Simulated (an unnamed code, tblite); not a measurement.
# The cluster VSe2: isomers from a random search, part 2 of 2

Aim: relax the candidate shapes of the cluster VSe2 that a cheap search turned up, and see how the levels of theory order them.

unnamed code, Gaussian basis; relaxed with PBE-D4/def2-TZVP, doublet.

## 7. Candidate A, PBE0-D4/def2-TZVP

start.molden holds the orbitals of an earlier run on this state, given as this run's starting guess.

in.yaml

```yaml
crystal:
  periodic: [false, false, false]
  atoms:
    - {symbol: V, position_ang: [-0.579078, -0.880609, 0.856310]}
    - {symbol: Se, position_ang: [1.251426, -0.245557, -0.483255]}
    - {symbol: Se, position_ang: [-0.672348, 1.126165, -0.373055]}
basis:
  gaussian: {orbitals: def2-TZVP, initial_orbitals: start.molden}
magnetization: {spin_polarized: true, initial_magnetization: 1}
hamiltonian: {xc: pbe0, dispersion: d4}
scf: {omitted_lower_state_checks: [starts]}
output: {orbitals: {seedname: orbitals}}
```

Launch:

```bash
$ dft run in.yaml --threads 2 --pin off --events-out ev --progress --plain --max-ram 4352MiB
```

What it wrote (excerpt; [...] marks lines left out):

```text
Functional definition: PBE0
  name "PBE0"
  cite "Adamo & Barone, J. Chem. Phys. 110, 6158 (1999) doi:10.1063/1.478522"
  cite "Perdew, Burke & Ernzerhof, Phys. Rev. Lett. 77, 3865 (1996) doi:10.1103/PhysRevLett.77.3865"
  parent pbe
[...]
1046 factors; integrals over basis functions are off by at most 4.8e-4 eV
[...]
mean field -156365.58892874 eV, -5746.3294047283 hartree, gradient 6.5e-6 eV, S^2 1.745269; 0 other end points of the search recorded, 0 dependent functions left out
reference -156365.58895530 eV, -5746.3294057043 hartree; 46, 45 occupied and 95, 96 virtual orbitals, 1046 factors
Total energy: -156365.68991900 eV, -5746.3331160520 hartree
Checks for a lower state left out: starts
```

Run time: 50 s. Hardware: 2 threads of AMD EPYC 7R43, shared host; peak memory 0.56 GiB.

HOMO -5.52 eV, LUMO -2.52 eV (over both spins); ⟨S²⟩ 1.745 (pure: 0.75). Doubts: spin contamination.

## 8. Candidate A, PBE-D4/def2-TZVP

Edit in.yaml of step 7 so:

```diff
@@ -9,4 +9,4 @@
 magnetization: {spin_polarized: true, initial_magnetization: 1}
-hamiltonian: {xc: pbe0, dispersion: d4}
+hamiltonian: {xc: pbe, dispersion: d4}
 scf: {omitted_lower_state_checks: [starts]}
-output: {orbitals: {seedname: orbitals}}
+output: {forces: true, orbitals: {seedname: orbitals}}
```

Launched as before.

What it wrote (excerpt; [...] marks lines left out):

```text
Functional definition: PBE
  name "PBE"
  cite "Perdew, Burke & Ernzerhof, Phys. Rev. Lett. 77, 3865 (1996) doi:10.1103/PhysRevLett.77.3865"
  parent pbe
[...]
1208 factors; their error is unknown
[...]
mean field -156361.43744059 eV, -5746.1768403529 hartree, gradient 3.5e-6 eV, S^2 1.738520; 0 other end points of the search recorded, 0 dependent functions left out
[...]
reference -156361.43747540 eV, -5746.1768416319 hartree; 46, 45 occupied and 95, 96 virtual orbitals, 1208 factors
Total energy: -156361.55757476 eV, -5746.1812552022 hartree
Atom 0 at    -0.579078    -0.880609     0.856310 Å, force     0.001032     0.000181    -0.000641 eV/Å
Atom 1 at     1.251426    -0.245557    -0.483255 Å, force    -0.000714    -0.000577     0.000731 eV/Å
Atom 2 at    -0.672348     1.126165    -0.373055 Å, force    -0.000319     0.000396    -0.000090 eV/Å
Dipole moment:    -0.371602    -0.560563     0.492847 e Å
Checks for a lower state left out: starts
```

Run time: 24 s. Hardware: 2 threads of AMD EPYC 7R43, shared host.

From the report: HOMO -3.84 eV, LUMO -3.37 eV (over both spins); ⟨S²⟩ 1.739 (pure: 0.75). Doubts: spin contamination.

## 9. Candidate A, r2SCAN-D4/def2-TZVP

Edit in.yaml of step 8 so:

```diff
@@ -9,4 +9,4 @@
 magnetization: {spin_polarized: true, initial_magnetization: 1}
-hamiltonian: {xc: pbe, dispersion: d4}
+hamiltonian: {xc: r2scan, dispersion: d4}
 scf: {omitted_lower_state_checks: [starts]}
-output: {forces: true, orbitals: {seedname: orbitals}}
+output: {orbitals: {seedname: orbitals}}
```

The command is unchanged.

What it wrote:

```text
Functional definition: r2SCAN
  name "r2SCAN"
  cite "Furness, Kaplan, Ning, Perdew & Sun, J. Phys. Chem. Lett. 11, 8208 (2020) doi:10.1021/acs.jpclett.0c02405"
  cite "Furness, Kaplan, Ning, Perdew & Sun, J. Phys. Chem. Lett. 11, 9248 (2020) doi:10.1021/acs.jpclett.0c03077"
  parent r2scan
  parameter k0 = 0.174
  parameter k1 = 0.065
  parameter a1 = 4.9479
  exchange = r2scan_x(k0 = k0, k1 = k1, a1 = a1)
  correlation = r2scan_c
these checks for a lower state are left out or cut short: starts
1208 factors; their error is unknown
mean field evaluation 1: about -156385.4996 eV, gradient 6.6e0 eV
mean field evaluation 2: about -156385.6207 eV, gradient 2.8e-1 eV
mean field evaluation 4: about -156385.5704 eV, gradient 1.4e-1 eV
mean field evaluation 8: about -156385.5706 eV, gradient 4.0e-4 eV
mean field -156385.57055892 eV, -5747.0637160933 hartree, gradient 8.0e-6 eV, S^2 1.770495; 0 other end points of the search recorded, 0 dependent functions left out
reference -156385.57057698 eV, -5747.0637167571 hartree; 46, 45 occupied and 95, 96 virtual orbitals, 1208 factors
Total energy: -156385.59137240 eV, -5747.0644809748 hartree
Checks for a lower state left out: starts
```

Run time: 56 s. Hardware: 2 threads of AMD EPYC 7R43, shared host.

Report: HOMO -4.20 eV, LUMO -3.24 eV (over both spins); ⟨S²⟩ 1.770 (pure: 0.75). Doubts: spin contamination.

## 10. Candidate A, r2SCAN0-D4/def2-TZVP

Edit in.yaml of step 9 so:

```diff
@@ -9,3 +9,3 @@
 magnetization: {spin_polarized: true, initial_magnetization: 1}
-hamiltonian: {xc: r2scan, dispersion: d4}
+hamiltonian: {xc: {name: r2SCAN0}, dispersion: d4}
 scf: {omitted_lower_state_checks: [starts]}
```

The command is unchanged.

What it wrote (excerpt; [...] marks lines left out):

```text
Functional definition: r2SCAN0
  name "r2SCAN0"
  cite "Bursch, Neugebauer, Ehlert & Grimme, J. Chem. Phys. 156, 134105 (2022) doi:10.1063/5.0086040"
  cite "Furness, Kaplan, Ning, Perdew & Sun, J. Phys. Chem. Lett. 11, 8208 (2020) doi:10.1021/acs.jpclett.0c02405"
  cite "Furness, Kaplan, Ning, Perdew & Sun, J. Phys. Chem. Lett. 11, 9248 (2020) doi:10.1021/acs.jpclett.0c03077"
  parent r2scan
[...]
1046 factors; integrals over basis functions are off by at most 4.8e-4 eV
[...]
mean field -156384.11315251 eV, -5747.0101573956 hartree, gradient 2.6e-6 eV, S^2 1.746206; 0 other end points of the search recorded, 0 dependent functions left out
reference -156384.11316501 eV, -5747.0101578551 hartree; 46, 45 occupied and 95, 96 virtual orbitals, 1046 factors
Total energy: -156384.14120291 eV, -5747.0111882289 hartree
Checks for a lower state left out: starts
```

It took 87 s on 2 threads of AMD EPYC 7R43, shared host; peak memory 0.62 GiB.

From the report: HOMO -5.60 eV, LUMO -2.43 eV (over both spins); ⟨S²⟩ 1.746 (pure: 0.75). Doubts: spin contamination.

## 11. Candidate A, ωB97X-V/def2-TZVP

Edit in.yaml of step 10 so:

```diff
@@ -9,3 +9,3 @@
 magnetization: {spin_polarized: true, initial_magnetization: 1}
-hamiltonian: {xc: {name: r2SCAN0}, dispersion: d4}
+hamiltonian: {xc: {name: wB97X-V}}
 scf: {omitted_lower_state_checks: [starts]}
```

Launched as before.

What it wrote (excerpt; [...] marks lines left out):

```text
Functional definition: wB97X-V
  name "wB97X-V"
  cite "Mardirossian & Head-Gordon, Phys. Chem. Chem. Phys. 16, 9904 (2014) doi:10.1039/C3CP54374A"
  cite "Becke, J. Chem. Phys. 107, 8554 (1997) doi:10.1063/1.475007"
  cite "Vydrov & Van Voorhis, J. Chem. Phys. 133, 244103 (2010) doi:10.1063/1.3521275"
[...]
      + integral(e_c_pw_opposite_spin*poly(b97_u_opposite, cos0, cos1)) + vv10(b, c)
[...]
1046 factors; integrals over basis functions are off by at most 4.8e-4 eV
192 factors; integrals over basis functions are off by at most 7.8e-5 eV
[...]
mean field -156370.60523228 eV, -5746.5137504831 hartree, gradient 4.6e-6 eV, S^2 1.711204; 0 other end points of the search recorded, 0 dependent functions left out
reference -156370.60523098 eV, -5746.5137504353 hartree; 46, 45 occupied and 95, 96 virtual orbitals, 1046 factors
Total energy: -156370.60523098 eV, -5746.5137504353 hartree
Checks for a lower state left out: starts
```

It took 2.5 min on 2 threads of AMD EPYC 7R43, shared host; peak memory 0.74 GiB.

HOMO -7.53 eV, LUMO -0.83 eV (over both spins); ⟨S²⟩ 1.711 (pure: 0.75). Doubts: spin contamination.

## 12. Candidate A, CCSD(T)/def2-SVP

in.yaml

```yaml
crystal:
  periodic: [false, false, false]
  atoms:
    - {symbol: V, position_ang: [-0.579078, -0.880609, 0.856310]}
    - {symbol: Se, position_ang: [1.251426, -0.245557, -0.483255]}
    - {symbol: Se, position_ang: [-0.672348, 1.126165, -0.373055]}
basis:
  gaussian: {orbitals: def2-SVP, initial_orbitals: start.molden}
magnetization: {spin_polarized: true, initial_magnetization: 1}
correlation: {method: ccsd_t}
scf: {omitted_lower_state_checks: [starts, cluster_reference]}
output: {orbitals: {seedname: orbitals}}
```

Launched as before.

What it wrote (excerpt; [...] marks lines left out):

```text
Functional definition: HF
  name "HF"
  cite "Fock, Z. Phys. 61, 126 (1930) doi:10.1007/BF01340294"
  parent pbe
[...]
964 factors; integrals over basis functions are off by at most 6.0e-4 eV
[...]
mean field -156244.03439365 eV, -5741.8623579562 hartree, gradient 2.7e-6 eV, S^2 1.731825; 0 other end points of the search recorded, 0 dependent functions left out
23 core orbitals not correlated: weight in the atoms' cores, before any rotation towards them, 1.000 or more for the frozen orbitals, at most 0.000 for the correlated occupied ones
reference -156244.03439365 eV, -5741.8623579562 hartree; 23, 22 occupied and 49, 50 virtual orbitals, 964 factors
second order -18.27811357 eV of doubles, -0.00000000 eV of singles
cycle   1  -18.14589448 eV  change    1.3e-1 eV  update   1.5e-1
[...]
cycle  26  -19.22810115 eV  change   -1.5e-5 eV  update   1.7e-5
perturbative correction -1.00386152 eV, -0.0368912303 hartree
WARN: the results are in doubt because among natural orbitals the method converges to other amplitudes
Total energy: -156264.26635631 eV, -5742.6058688704 hartree
In doubt: among natural orbitals the method converges to other amplitudes
Checks for a lower state left out: starts, cluster_reference
```

It took 61 s on 2 threads of AMD EPYC 7R43, shared host.

Report: Hartree-Fock HOMO -6.96 eV, LUMO -0.65 eV (over both spins); ⟨S²⟩ 1.732 (pure: 0.75); T1 0.040. Doubts: state flagged by the program, spin contamination.

## 13. A against B

The energies of B at these levels come from its own runs, whose logs aren't repeated here.

| level | A above B (kcal/mol) | time |
| --- | --- | --- |
| GFN1-xTB | +2.6 | – |
| GFN2-xTB | +24.3 | – |
| HF/def2-SVP† | +18.1 |  |
| PBE-D4/def2-TZVP† | +34.5 | 36 s |
| r2SCAN-D4/def2-TZVP† | +30.2 | 82 s |
| PBE0-D4/def2-TZVP† | +19.5 | 70 s |
| r2SCAN0-D4/def2-TZVP† | +16.6 | 2 min |
| ωB97X-V/def2-TZVP† | +13.5 | 3.5 min |
| MP2/def2-SVP† | +3.9 |  |
| CCSD/def2-SVP† | +22.8 |  |
| CCSD(T)/def2-SVP† | +26.5 | 1.8 min |

Times add the two runs. † marks a level with a doubtful state (flagged, unstable, out of aufbau order, or strongly spin-contaminated); such levels are left out of the summary. CCSD(T)/def2-SVP is no safe reference here (large T1 diagnostic, spin contamination, state flagged by the program).

## 14. What came out

What follows sums up all 2 parts.

```
 quantity                   value
A above B  no level free of doubt
```

Every level beyond tight binding has a doubtful state for A or B, so their order isn't settled. A random search of this size may have missed the true lowest shape. Only doublets are compared; another spin may lie lower and prefer another shape.
